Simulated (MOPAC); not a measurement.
A run for MOPAC: PM6 on ethylamine (SMILES CCN).

```
PM6 1SCF PRECISE CHARGE=0 THREADS=1
C2H7N

C      1.24879992 1     0.49067687 1     0.01617415 1
C     -0.25806237 1     0.31018133 1    -0.05882393 1
N     -0.69058415 1    -0.77892282 1     0.83865741 1
H      1.56612525 1     1.31842611 1    -0.61915998 1
H      1.55863554 1     0.69694748 1     1.04084890 1
H      1.76829753 1    -0.40864242 1    -0.32500417 1
H     -0.56765775 1     0.12930557 1    -1.09428549 1
H     -0.75852119 1     1.22005284 1     0.27710873 1
H     -1.69413102 1    -0.91648854 1     0.78882472 1
H     -0.25400431 1    -1.65553009 1     0.57155435 1
```

Program output:

```
*******************************************************************************
 **                                                                           **
 **                              MOPAC v23.2.5                                **
 **                                                                           **
 *******************************************************************************
 ** MOPAC's Digital Object Identifier: https://doi.org/10.5281/zenodo.6511958 **
 **                                                                           **
 ** Please cite the open-source release paper for use of this MOPAC version:  **
 ** J. E. Moussa and J. J. P. Stewart (2026)                                  **
 ** MOPAC: An open-source semiempirical molecular orbital program             **
 ** J. Open Source Softw., 11(119), 8025, https://doi.org/10.21105/joss.08025 **
 *******************************************************************************

                              PM6 CALCULATION RESULTS

 *******************************************************************************
 *  PM6        - The PM6 Hamiltonian to be used
 *
 *
 *
 *                 CHARGE ON SYSTEM = 0
 *
 *
 *
 *  PRECISE    - TIGHTER CRITERIA TO BE USED
 *  1SCF       - DO 1 SCF AND THEN STOP
 *  THREADS=1  - MULTI-THREADING NOT USED
 *  T=         - A TIME OF 172800.0 SECONDS REQUESTED
 *  DUMP=N     - RESTART FILE WRITTEN EVERY 7200.0 SECONDS REQUESTED
 *******************************************************************************
PM6 1SCF PRECISE CHARGE=0 THREADS=1
 C2H7N

   ATOM   CHEMICAL          X               Y               Z
  NUMBER   SYMBOL      (ANGSTROMS)     (ANGSTROMS)     (ANGSTROMS)

     1       C          1.24879992  *   0.49067687  *   0.01617415  *
     2       C         -0.25806237  *   0.31018133  *  -0.05882393  *
     3       N         -0.69058415  *  -0.77892282  *   0.83865741  *
     4       H          1.56612525  *   1.31842611  *  -0.61915998  *
     5       H          1.55863554  *   0.69694748  *   1.04084890  *
     6       H          1.76829753  *  -0.40864242  *  -0.32500417  *
     7       H         -0.56765775  *   0.12930557  *  -1.09428549  *
     8       H         -0.75852119  *   1.22005284  *   0.27710873  *
     9       H         -1.69413102  *  -0.91648854  *   0.78882472  *
    10       H         -0.25400431  *  -1.65553009  *   0.57155435  *



          CARTESIAN COORDINATES

    NO.       ATOM           X           Y           Z

     1         C          1.2488      0.4907      0.0162
     2         C         -0.2581      0.3102     -0.0588
     3         N         -0.6906     -0.7789      0.8387
     4         H          1.5661      1.3184     -0.6192
     5         H          1.5586      0.6969      1.0408
     6         H          1.7683     -0.4086     -0.3250
     7         H         -0.5677      0.1293     -1.0943
     8         H         -0.7585      1.2201      0.2771
     9         H         -1.6941     -0.9165      0.7888
    10         H         -0.2540     -1.6555      0.5716

 General Reference for PM6:
 "Optimization of Parameters for Semiempirical Methods V: Modification of NDDO Approximations
 and Application to 70 Elements", J. J. P. Stewart, J. Mol. Mod., 13, 1173-1213 (2007)
 URL: https://link.springer.com/article/10.1007/s00894-007-0233-4

           Empirical Formula: C2 H7 N  =    10 atoms



      MOLECULAR POINT GROUP   :   C1


      RHF CALCULATION, NO. OF DOUBLY OCCUPIED LEVELS = 10


 -------------------------------------------------------------------------------
 PM6 1SCF PRECISE CHARGE=0 THREADS=1
 C2H7N



     1SCF WAS SPECIFIED, SO BFGS WAS NOT USED
     SCF FIELD WAS ACHIEVED


                              PM6 CALCULATION
                                                       MOPAC v23.2.5 Linux




          FINAL HEAT OF FORMATION =         -7.61109 KCAL/MOL =     -31.84481 KJ/MOL


          COSMO AREA              =         91.11 SQUARE ANGSTROMS
          COSMO VOLUME            =         73.17 CUBIC ANGSTROMS

          IONIZATION POTENTIAL    =          9.280637 EV
          HOMO LUMO ENERGIES (EV) =         -9.281  3.532
          NO. OF FILLED LEVELS    =         10
          MOLECULAR WEIGHT        =         45.0840         POINT GROUP:  C1

          MOLECULAR DIMENSIONS (Angstroms)

            Atom       Atom       Distance
            H     9    H     4     4.19601
            H     7    H     5     2.80526
            H     8    H     6     2.72175


          SCF CALCULATIONS        =          1





   ATOM   CHEMICAL          X               Y               Z
  NUMBER   SYMBOL      (ANGSTROMS)     (ANGSTROMS)     (ANGSTROMS)

     1       C          1.24879992  *   0.49067687  *   0.01617415  *
     2       C         -0.25806237  *   0.31018133  *  -0.05882393  *
     3       N         -0.69058415  *  -0.77892282  *   0.83865741  *
     4       H          1.56612525  *   1.31842611  *  -0.61915998  *
     5       H          1.55863554  *   0.69694748  *   1.04084890  *
     6       H          1.76829753  *  -0.40864242  *  -0.32500417  *
     7       H         -0.56765775  *   0.12930557  *  -1.09428549  *
     8       H         -0.75852119  *   1.22005284  *   0.27710873  *
     9       H         -1.69413102  *  -0.91648854  *   0.78882472  *
    10       H         -0.25400431  *  -1.65553009  *   0.57155435  *

                             CARTESIAN COORDINATES

   1    C        1.248799920     0.490676870     0.016174150
   2    C       -0.258062370     0.310181330    -0.058823930
   3    N       -0.690584150    -0.778922820     0.838657410
   4    H        1.566125250     1.318426110    -0.619159980
   5    H        1.558635540     0.696947480     1.040848900
   6    H        1.768297530    -0.408642420    -0.325004170
   7    H       -0.567657750     0.129305570    -1.094285490
   8    H       -0.758521190     1.220052840     0.277108730
   9    H       -1.694131020    -0.916488540     0.788824720
  10    H       -0.254004310    -1.655530090     0.571554350


           Empirical Formula: C2 H7 N  =    10 atoms



      MOLECULAR POINT GROUP   :   C1


                  EIGENVALUES
 -31.12608 -26.15582 -21.38206 -16.88705 -16.11268 -14.74600 -12.91297 -12.87055
 -12.15721  -9.28064   3.53240   4.21818   5.39511   5.81186   6.03105   6.10715
   6.35799   6.88878   7.08926


              NET ATOMIC CHARGES AND DIPOLE CONTRIBUTIONS

  ATOM NO.   TYPE          CHARGE      No. of ELECS.   s-Pop       p-Pop
    1          C          -0.471047        4.4710     1.08190     3.38915
    2          C          -0.097043        4.0970     1.07498     3.02206
    3          N          -0.530049        5.5300     1.59586     3.93418
    4          H           0.147474        0.8525     0.85253
    5          H           0.167439        0.8326     0.83256
    6          H           0.148569        0.8514     0.85143
    7          H           0.094740        0.9053     0.90526
    8          H           0.132371        0.8676     0.86763
    9          H           0.204016        0.7960     0.79598
   10          H           0.203530        0.7965     0.79647
 DIPOLE           X         Y         Z       TOTAL
 POINT-CHG.     0.029     0.249    -0.968     1.000
 HYBRID        -0.340    -0.518    -0.893     1.087
 SUM           -0.311    -0.269    -1.861     1.906


          ATOMIC ORBITAL ELECTRON POPULATIONS

     Atom    s        px        py        pz
    1  C   1.08190   1.03883   1.16707   1.18325
    2  C   1.07498   0.99323   1.00973   1.01910
    3  N   1.59586   1.19543   1.15700   1.58176
    4  H   0.85253
    5  H   0.83256
    6  H   0.85143
    7  H   0.90526
    8  H   0.86763
    9  H   0.79598
   10  H   0.79647

 **********************
 *                    *
 * JOB ENDED NORMALLY *
 *                    *
 **********************




 == MOPAC DONE ==
```

The run finished.

Cost: very roughly 0.03 core-seconds.
